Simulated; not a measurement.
In plane-wave PAW LDA, MgTe in the zinc blende structure (F-43m) relaxes to a = 6.369 Å. Mg has 4 nearest neighbours from 2.76 Å (tetrahedral); Te has 4 nearest neighbours from 2.76 Å (tetrahedral). Against the elements it lies at -844 meV/atom, with no fitted shifts.

The Kohn–Sham gap is 2.38 eV (direct). The valence maximum lies at Γ and the conduction minimum at Γ. The electron mass is 0.16 mₑ (isotropic).

An equation-of-state fit gives a bulk modulus of 38.7 GPa. The relaxed-ion elastic constants in GPa are C11 = 48.4, C12 = 33.9, C44 = 17.4. The elastic constants imply a Debye temperature near 186 K. Without the LO–TO term the highest mode at Γ lies at 30.4 meV.

Measured, for comparison: gap (eV) 3.67 [0 K or low temperature; 2 K; as given in arXiv:1206.3780] against 2.38 (no spin–orbit coupling). The calculation is for a static lattice.

The LDA relaxation kept the symmetry of its start. The references are the lowest solids computed at this level, not always the standard phases. Scalar-relativistic: spin–orbit coupling is off unless named, which matters more the heavier the elements.

Potentials: the later of the program's two PAW sets.
